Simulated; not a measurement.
# AlO+ (triplet): from Hartree-Fock to the top rungs at distance Al1–O2 = 2.166 Å, 6-31G

How much of the correlation energy of AlO+ (triplet) does each wave-function method recover here?

Program: an electronic-structure code, Gaussian basis. Level of theory: 6-31G, core rule «outside noble gas», up to 6 orbitals frozen. These are calculated values, not measurements.

Plan: UHF; CCSD(T) on ROHF; CCSD(T) on UHF; BCCD(T) on ROHF; CISD; CCSDT(Q) on ROHF; CCSDT(Q) on UHF; CISDTQ; CCSDTQ on ROHF; CCSDTQ on UHF; CASSCF and MRCISD+Q, 4 electrons in 4 orbitals; CASSCF and NEVPT2, 4 electrons in 4 orbitals; Full CI.

38 further runs of the same task are left out: 18 for a known fault of the program, 17 that didn't finish, 3 set aside as unsound or not needed.

## 1. The system

The geometry derives from a PBE0/def2-TZVP stationary point (not a proven minimum). One bond is set to the value named and the two fragments are kept rigid.

2 atoms, charge 1, spin multiplicity 3.

Atoms are counted from 1 here; the program's logs count them from 0.

Bond lengths: Al1–O2 2.166 Å.

In the tables R marks a restricted open-shell determinant and U an unrestricted one; 'pair' is the active space of 4 electrons in 4 orbitals; energies count from the table's Hartree-Fock row.

## 2. UHF

File in.yaml:

```yaml
crystal:
  periodic: [false, false, false]
  atoms:
    - {symbol: Al, position_ang: [0.000000, 0.000000, 0.000000]}
    - {symbol: O, position_ang: [0.000000, 0.000000, 2.166000]}
basis:
  gaussian: {orbitals: 6-31G}
total_charge: 1
magnetization: {spin_polarized: true, initial_magnetization: 2}
hamiltonian: {xc: hf}
output: {orbitals: {seedname: orbitals}}
```

The run is started by

```console
> dft run in.yaml --threads 1 --pin off --events-out ev --progress --plain --max-ram 2393MiB
```

Log:

```text
Functional definition: HF
  name "HF"
  cite "Fock, Z. Phys. 61, 126 (1930) doi:10.1007/BF01340294"
  parent pbe
  exchange = exact_x
  correlation = 0
213 factors; integrals over basis functions are off by at most 2.0e-4 eV
mean field evaluation 1: about -8601.1271 eV, gradient 3.8e1 eV
mean field evaluation 2: about -8601.2475 eV, gradient 3.7e1 eV
mean field evaluation 4: about -8608.9177 eV, gradient 4.6e0 eV
mean field evaluation 8: about -8610.0982 eV, gradient 8.2e-1 eV
mean field evaluation 16: about -8610.1408 eV, gradient 9.8e-6 eV
mean field evaluation 32: about -8610.0942 eV, gradient 1.8e-1 eV
mean field evaluation 64: about -8609.3765 eV, gradient 1.0e1 eV
mean field evaluation 96: about -8603.2926 eV, gradient 1.0e1 eV
mean field evaluation 128: about -8604.0012 eV, gradient 3.1e0 eV
mean field evaluation 160: about -8610.1408 eV, gradient 7.7e-6 eV
mean field -8610.14077423 eV, -316.4168372900 hartree, gradient 4.7e-6 eV, S^2 2.090899; 4 other end points of the search recorded, 0 dependent functions left out
reference -8610.14077423 eV, -316.4168372900 hartree; 11, 9 occupied and 11, 13 virtual orbitals, 213 factors
Total energy: -8610.14077423 eV, -316.4168372900 hartree
```

Wall time 0.27 s (1 thread of Arm Neoverse V1, shared host).

From the report: ⟨S²⟩ of the determinant 2.091 (pure triplet: 2.00).

## 3. CCSD(T) on ROHF

File in.yaml:

```yaml
crystal:
  periodic: [false, false, false]
  atoms:
    - {symbol: Al, position_ang: [0.000000, 0.000000, 0.000000]}
    - {symbol: O, position_ang: [0.000000, 0.000000, 2.166000]}
basis:
  gaussian: {orbitals: 6-31G}
total_charge: 1
magnetization: {spin_polarized: false, initial_magnetization: 2}
correlation: {method: ccsd_t, electrons: outside_noble_gas}
```

Same command.

Log (excerpt; [...] marks lines left out):

```text
Functional definition: HF
  name "HF"
  cite "Fock, Z. Phys. 61, 126 (1930) doi:10.1007/BF01340294"
  parent pbe
[...]
213 factors; integrals over basis functions are off by at most 2.0e-4 eV
[...]
mean field -8610.03008509 eV, -316.4127695389 hartree, gradient 2.6e-6 eV, S^2 2.000000; 16 other end points of the search recorded, 0 dependent functions left out
[...]
determinant -8610.03008509 eV, -316.4127695389 hartree, with singles and doubles -8612.78395360 eV, -316.5139723403 hartree
determinant -8609.89707365 eV, -316.4078814586 hartree, with singles and doubles -8613.00125219 eV, -316.5219579160 hartree
determinant -8603.94072703 eV, -316.1889897579 hartree, with singles and doubles -8608.36732071 eV, -316.3516640753 hartree
determinant -8603.83366315 eV, -316.1850552327 hartree, with singles and doubles -8608.15454865 eV, -316.3438448462 hartree
determinant -8602.75602296 eV, -316.1454526864 hartree, with singles and doubles -8605.35316744 eV, -316.2408959854 hartree
determinant -8610.03008509 eV, -316.4127695389 hartree, with singles and doubles -8612.78459273 eV, -316.5139958276 hartree
determinant -8609.89707365 eV, -316.4078814586 hartree, with singles and doubles -8613.00970800 eV, -316.5222686612 hartree
[...]
6 core orbitals not correlated: weight in the atoms' cores, before any rotation towards them, 1.000 or more for the frozen orbitals, at most 0.000 for the correlated occupied ones
reference -8609.89707365 eV, -316.4078814586 hartree; 5, 3 occupied and 11, 13 virtual orbitals, 213 factors
second order -2.16642013 eV of doubles, -0.07837745 eV of singles
cycle   1  -3.11263389 eV  change    4.6e-7 eV  update   2.6e-6
perturbative correction -0.04350260 eV, -0.0015986910 hartree
Total energy: -8613.05321013 eV, -316.5238673353 hartree
```

Run time: 1.4 s. Hardware: 1 thread of Arm Neoverse V1, shared host.

From the report: correlation -3.1561 eV; T1 0.069; largest double amplitude 0.11.

## 4. CCSD(T) on UHF

in.yaml, as its differences from that of step 3:

```diff
@@ -8,3 +8,3 @@
 total_charge: 1
-magnetization: {spin_polarized: false, initial_magnetization: 2}
+magnetization: {spin_polarized: true, initial_magnetization: 2}
 correlation: {method: ccsd_t, electrons: outside_noble_gas}
```

Same command.

Log (excerpt; [...] marks lines left out):

```text
Functional definition: HF
  name "HF"
  cite "Fock, Z. Phys. 61, 126 (1930) doi:10.1007/BF01340294"
  parent pbe
[...]
213 factors; integrals over basis functions are off by at most 2.0e-4 eV
[...]
mean field -8610.14077423 eV, -316.4168372900 hartree, gradient 3.7e-6 eV, S^2 2.090899; 9 other end points of the search recorded, 0 dependent functions left out
determinant -8610.14077423 eV, -316.4168372900 hartree, with singles and doubles -8613.00428654 eV, -316.5220694263 hartree
determinant -8610.11202643 eV, -316.4157808277 hartree, with singles and doubles -8612.78530428 eV, -316.5140219768 hartree
determinant -8610.14077423 eV, -316.4168372900 hartree, with singles and doubles -8613.01660364 eV, -316.5225220715 hartree
determinant -8610.11202643 eV, -316.4157808277 hartree, with singles and doubles -8612.78587866 eV, -316.5140430848 hartree
6 core orbitals not correlated: weight in the atoms' cores, before any rotation towards them, 1.000 or more for the frozen orbitals, at most 0.000 for the correlated occupied ones
reference -8610.14077423 eV, -316.4168372900 hartree; 5, 3 occupied and 11, 13 virtual orbitals, 213 factors
second order -2.12607326 eV of doubles, -0.00000000 eV of singles
cycle   1  -2.87583106 eV  change   -1.7e-6 eV  update   2.3e-6
perturbative correction -0.03869888 eV, -0.0014221576 hartree
Total energy: -8613.05530417 eV, -316.5239442898 hartree
```

Wall time 1.1 s (1 thread of Arm Neoverse V1, shared host).

From the report: ⟨S²⟩ of the determinant 2.091 (pure triplet: 2.00); correlation -2.9145 eV; T1 0.039; largest double amplitude 0.10.

## 5. BCCD(T) on ROHF

in.yaml, as its differences from that of step 4:

```diff
@@ -8,3 +8,3 @@
 total_charge: 1
-magnetization: {spin_polarized: true, initial_magnetization: 2}
-correlation: {method: ccsd_t, electrons: outside_noble_gas}
+magnetization: {spin_polarized: false, initial_magnetization: 2}
+correlation: {method: bccd_t, electrons: outside_noble_gas}
```

The command is unchanged.

Log (excerpt; [...] marks lines left out):

```text
Functional definition: HF
  name "HF"
  cite "Fock, Z. Phys. 61, 126 (1930) doi:10.1007/BF01340294"
  parent pbe
[...]
213 factors; integrals over basis functions are off by at most 2.0e-4 eV
[...]
mean field -8610.03008509 eV, -316.4127695389 hartree, gradient 2.6e-6 eV, S^2 2.000000; 16 other end points of the search recorded, 0 dependent functions left out
[...]
determinant -8610.03008509 eV, -316.4127695389 hartree, with singles and doubles -8612.78395360 eV, -316.5139723403 hartree
determinant -8609.89707365 eV, -316.4078814586 hartree, with singles and doubles -8613.00125219 eV, -316.5219579160 hartree
determinant -8603.94072703 eV, -316.1889897579 hartree, with singles and doubles -8608.36732071 eV, -316.3516640753 hartree
determinant -8603.83366315 eV, -316.1850552327 hartree, with singles and doubles -8608.15454865 eV, -316.3438448462 hartree
determinant -8602.75602296 eV, -316.1454526864 hartree, with singles and doubles -8605.35316744 eV, -316.2408959854 hartree
determinant -8610.03008509 eV, -316.4127695389 hartree, with singles and doubles -8612.78459273 eV, -316.5139958276 hartree
determinant -8609.89707365 eV, -316.4078814586 hartree, with singles and doubles -8613.00970800 eV, -316.5222686612 hartree
[...]
6 core orbitals not correlated: weight in the atoms' cores, before any rotation towards them, 1.000 or more for the frozen orbitals, at most 0.000 for the correlated occupied ones
reference -8609.89707365 eV, -316.4078814586 hartree; 5, 3 occupied and 11, 13 virtual orbitals, 213 factors
second order -2.16642013 eV of doubles, -0.07837745 eV of singles
cycle   1  -3.12104541 eV  change   -8.4e-3 eV  update   3.5e-2
[...]
cycle  13  -3.08578252 eV  change   -2.3e-6 eV  update   3.2e-6
perturbative correction -0.06410846 eV, -0.0023559425 hartree
Total energy: -8613.04696463 eV, -316.5236378172 hartree
```

Wall time 1.4 s (1 thread of Arm Neoverse V1, shared host).

From the report: correlation -3.1499 eV; largest double amplitude 0.10.

## 6. CISD

in.yaml, as its differences from that of step 5:

```diff
@@ -9,2 +9,2 @@
 magnetization: {spin_polarized: false, initial_magnetization: 2}
-correlation: {method: bccd_t, electrons: outside_noble_gas}
+correlation: {active_space: {ras: {orbitals: [3, 2, 11], electrons: 8, max_holes: 2, max_particles: 2}, fixed_orbitals: true}}
```

Launched as before.

Log (excerpt; [...] marks lines left out):

```text
Functional definition: HF
  name "HF"
  cite "Fock, Z. Phys. 61, 126 (1930) doi:10.1007/BF01340294"
  parent pbe
[...]
213 factors; integrals over basis functions are off by at most 2.0e-4 eV
[...]
mean field -8610.03008509 eV, -316.4127695389 hartree, gradient 2.6e-6 eV, S^2 2.000000; 16 other end points of the search recorded, 0 dependent functions left out
reference -8610.03008509 eV, -316.4127695389 hartree; 11, 9 occupied and 11, 13 virtual orbitals, 213 factors
state -8612.65343393 eV, -316.5091758307 hartree
Total energy: -8612.65343393 eV, -316.5091758307 hartree
```

Wall time 1 s (1 thread of Arm Neoverse V1, shared host).

From the report: 2,750 determinants.

## 7. CCSDT(Q) on ROHF

in.yaml, as its differences from that of step 6:

```diff
@@ -9,2 +9,2 @@
 magnetization: {spin_polarized: false, initial_magnetization: 2}
-correlation: {active_space: {ras: {orbitals: [3, 2, 11], electrons: 8, max_holes: 2, max_particles: 2}, fixed_orbitals: true}}
+correlation: {method: ccsdt_q, electrons: outside_noble_gas}
```

Launched as before.

Log (excerpt; [...] marks lines left out):

```text
Functional definition: HF
  name "HF"
  cite "Fock, Z. Phys. 61, 126 (1930) doi:10.1007/BF01340294"
  parent pbe
[...]
388 factors; integrals over basis functions are off by at most 3.6e-8 eV
[...]
mean field -8610.03013930 eV, -316.4127715311 hartree, gradient 2.7e-6 eV, S^2 2.000000; 16 other end points of the search recorded, 0 dependent functions left out
[...]
determinant -8610.03013930 eV, -316.4127715311 hartree, with singles and doubles -8612.78404844 eV, -316.5139758256 hartree
determinant -8609.89712381 eV, -316.4078833022 hartree, with singles and doubles -8613.00133974 eV, -316.5219611335 hartree
determinant -8603.94084357 eV, -316.1889940406 hartree, with singles and doubles -8608.36746214 eV, -316.3516692727 hartree
determinant -8603.83378298 eV, -316.1850596366 hartree, with singles and doubles -8608.15469921 eV, -316.3438503792 hartree
determinant -8602.75615026 eV, -316.1454573644 hartree, with singles and doubles -8605.35333615 eV, -316.2409021856 hartree
determinant -8610.03013930 eV, -316.4127715311 hartree, with singles and doubles -8612.78468796 eV, -316.5139993274 hartree
determinant -8609.89712381 eV, -316.4078833022 hartree, with singles and doubles -8613.00979583 eV, -316.5222718891 hartree
6 core orbitals not correlated: weight in the atoms' cores, before any rotation towards them, 1.000 or more for the frozen orbitals, at most 0.000 for the correlated occupied ones
reference -8609.89712381 eV, -316.4078833022 hartree; 5, 3 occupied and 11, 13 virtual orbitals, 388 factors
second order -2.16647204 eV of doubles, -0.07837654 eV of singles
cycle   1  -2.67276728 eV  change   -4.2e-1 eV  update   9.0e-2
[...]
cycle  26  -3.17088632 eV  change   -2.1e-7 eV  update   5.0e-7
perturbative correction -0.00578730 eV, -0.0002126793 hartree
Total energy: -8613.07379744 eV, -316.5246239047 hartree
```

Run time: 3.9 s. Hardware: 1 thread of Arm Neoverse V1, shared host.

From the report: correlation -3.1767 eV; T1 0.071; largest double amplitude 0.12.

## 8. CCSDT(Q) on UHF

in.yaml, as its differences from that of step 7:

```diff
@@ -8,3 +8,3 @@
 total_charge: 1
-magnetization: {spin_polarized: false, initial_magnetization: 2}
+magnetization: {spin_polarized: true, initial_magnetization: 2}
 correlation: {method: ccsdt_q, electrons: outside_noble_gas}
```

The command is unchanged.

Log (excerpt; [...] marks lines left out):

```text
Functional definition: HF
  name "HF"
  cite "Fock, Z. Phys. 61, 126 (1930) doi:10.1007/BF01340294"
  parent pbe
[...]
388 factors; integrals over basis functions are off by at most 3.6e-8 eV
[...]
mean field -8610.14082201 eV, -316.4168390458 hartree, gradient 1.6e-6 eV, S^2 2.090899; 9 other end points of the search recorded, 0 dependent functions left out
determinant -8610.14082201 eV, -316.4168390458 hartree, with singles and doubles -8613.00437356 eV, -316.5220726244 hartree
determinant -8610.11208150 eV, -316.4157828515 hartree, with singles and doubles -8612.78539931 eV, -316.5140254690 hartree
determinant -8610.14082201 eV, -316.4168390458 hartree, with singles and doubles -8613.01669187 eV, -316.5225253136 hartree
determinant -8610.11208150 eV, -316.4157828515 hartree, with singles and doubles -8612.78597408 eV, -316.5140465914 hartree
6 core orbitals not correlated: weight in the atoms' cores, before any rotation towards them, 1.000 or more for the frozen orbitals, at most 0.000 for the correlated occupied ones
reference -8610.14082201 eV, -316.4168390458 hartree; 5, 3 occupied and 11, 13 virtual orbitals, 388 factors
second order -2.12612100 eV of doubles, -0.00000000 eV of singles
cycle   1  -2.48780633 eV  change   -3.6e-1 eV  update   7.9e-2
[...]
cycle  27  -2.92829026 eV  change   -3.6e-7 eV  update   3.7e-7
perturbative correction -0.00569844 eV, -0.0002094139 hartree
Total energy: -8613.07481071 eV, -316.5246611419 hartree
```

It took 3.7 s on 1 thread of Arm Neoverse V1, shared host.

From the report: ⟨S²⟩ of the determinant 2.091 (pure triplet: 2.00); correlation -2.9340 eV; T1 0.040; largest double amplitude 0.11.

## 9. CISDTQ

File in.yaml:

```yaml
crystal:
  periodic: [false, false, false]
  atoms:
    - {symbol: Al, position_ang: [0.000000, 0.000000, 0.000000]}
    - {symbol: O, position_ang: [0.000000, 0.000000, 2.166000]}
basis:
  gaussian: {orbitals: 6-31G}
total_charge: 1
magnetization: {spin_polarized: false, initial_magnetization: 2}
correlation: {active_space: {ras: {orbitals: [3, 2, 11], electrons: 8, max_holes: 4, max_particles: 4}, fixed_orbitals: true}}
```

Same command.

Log (excerpt; [...] marks lines left out):

```text
Functional definition: HF
  name "HF"
  cite "Fock, Z. Phys. 61, 126 (1930) doi:10.1007/BF01340294"
  parent pbe
[...]
213 factors; integrals over basis functions are off by at most 2.0e-4 eV
[...]
mean field -8610.03008509 eV, -316.4127695389 hartree, gradient 2.6e-6 eV, S^2 2.000000; 16 other end points of the search recorded, 0 dependent functions left out
reference -8610.03008509 eV, -316.4127695389 hartree; 11, 9 occupied and 11, 13 virtual orbitals, 213 factors
state -8613.05676222 eV, -316.5239978720 hartree
Total energy: -8613.05676222 eV, -316.5239978720 hartree
```

It took 2.5 s on 1 thread of Arm Neoverse V1, shared host.

From the report: 142,534 determinants.

## 10. CCSDTQ on ROHF

in.yaml, as its differences from that of step 9:

```diff
@@ -9,2 +9,2 @@
 magnetization: {spin_polarized: false, initial_magnetization: 2}
-correlation: {active_space: {ras: {orbitals: [3, 2, 11], electrons: 8, max_holes: 4, max_particles: 4}, fixed_orbitals: true}}
+correlation: {method: ccsdtq, electrons: outside_noble_gas}
```

Same command.

Log (excerpt; [...] marks lines left out):

```text
Functional definition: HF
  name "HF"
  cite "Fock, Z. Phys. 61, 126 (1930) doi:10.1007/BF01340294"
  parent pbe
[...]
388 factors; integrals over basis functions are off by at most 3.6e-8 eV
[...]
mean field -8610.03013930 eV, -316.4127715311 hartree, gradient 2.7e-6 eV, S^2 2.000000; 16 other end points of the search recorded, 0 dependent functions left out
[...]
determinant -8610.03013930 eV, -316.4127715311 hartree, with singles and doubles -8612.78404844 eV, -316.5139758256 hartree
determinant -8609.89712381 eV, -316.4078833022 hartree, with singles and doubles -8613.00133974 eV, -316.5219611335 hartree
determinant -8603.94084357 eV, -316.1889940406 hartree, with singles and doubles -8608.36746214 eV, -316.3516692727 hartree
determinant -8603.83378298 eV, -316.1850596366 hartree, with singles and doubles -8608.15469921 eV, -316.3438503792 hartree
determinant -8602.75615026 eV, -316.1454573644 hartree, with singles and doubles -8605.35333615 eV, -316.2409021856 hartree
determinant -8610.03013930 eV, -316.4127715311 hartree, with singles and doubles -8612.78468796 eV, -316.5139993274 hartree
determinant -8609.89712381 eV, -316.4078833022 hartree, with singles and doubles -8613.00979583 eV, -316.5222718891 hartree
6 core orbitals not correlated: weight in the atoms' cores, before any rotation towards them, 1.000 or more for the frozen orbitals, at most 0.000 for the correlated occupied ones
reference -8609.89712381 eV, -316.4078833022 hartree; 5, 3 occupied and 11, 13 virtual orbitals, 388 factors
second order -2.16647204 eV of doubles, -0.07837654 eV of singles
cycle   1  -2.67276728 eV  change   -4.2e-1 eV  update   9.0e-2
[...]
cycle  31  -3.17633566 eV  change   -3.5e-7 eV  update   4.4e-7
Total energy: -8613.07345947 eV, -316.5246114845 hartree
```

Wall time 24 s (1 thread of Arm Neoverse V1, shared host).

From the report: correlation -3.1763 eV; T1 0.071; largest double amplitude 0.12.

## 11. CCSDTQ on UHF

in.yaml, as its differences from that of step 10:

```diff
@@ -8,3 +8,3 @@
 total_charge: 1
-magnetization: {spin_polarized: false, initial_magnetization: 2}
+magnetization: {spin_polarized: true, initial_magnetization: 2}
 correlation: {method: ccsdtq, electrons: outside_noble_gas}
```

The command is unchanged.

Log (excerpt; [...] marks lines left out):

```text
Functional definition: HF
  name "HF"
  cite "Fock, Z. Phys. 61, 126 (1930) doi:10.1007/BF01340294"
  parent pbe
[...]
388 factors; integrals over basis functions are off by at most 3.6e-8 eV
[...]
mean field -8610.14082201 eV, -316.4168390458 hartree, gradient 1.6e-6 eV, S^2 2.090899; 9 other end points of the search recorded, 0 dependent functions left out
determinant -8610.14082201 eV, -316.4168390458 hartree, with singles and doubles -8613.00437356 eV, -316.5220726244 hartree
determinant -8610.11208150 eV, -316.4157828515 hartree, with singles and doubles -8612.78539931 eV, -316.5140254690 hartree
determinant -8610.14082201 eV, -316.4168390458 hartree, with singles and doubles -8613.01669187 eV, -316.5225253136 hartree
determinant -8610.11208150 eV, -316.4157828515 hartree, with singles and doubles -8612.78597408 eV, -316.5140465914 hartree
6 core orbitals not correlated: weight in the atoms' cores, before any rotation towards them, 1.000 or more for the frozen orbitals, at most 0.000 for the correlated occupied ones
reference -8610.14082201 eV, -316.4168390458 hartree; 5, 3 occupied and 11, 13 virtual orbitals, 388 factors
second order -2.12612100 eV of doubles, -0.00000000 eV of singles
cycle   1  -2.48780633 eV  change   -3.6e-1 eV  update   7.9e-2
[...]
cycle  27  -2.93365077 eV  change    5.7e-8 eV  update   9.0e-7
Total energy: -8613.07447278 eV, -316.5246487231 hartree
```

Wall time 26 s (1 thread of Arm Neoverse V1, shared host).

From the report: ⟨S²⟩ of the determinant 2.091 (pure triplet: 2.00); correlation -2.9337 eV; T1 0.040; largest double amplitude 0.11.

(Part 1 of 2 ends here.)
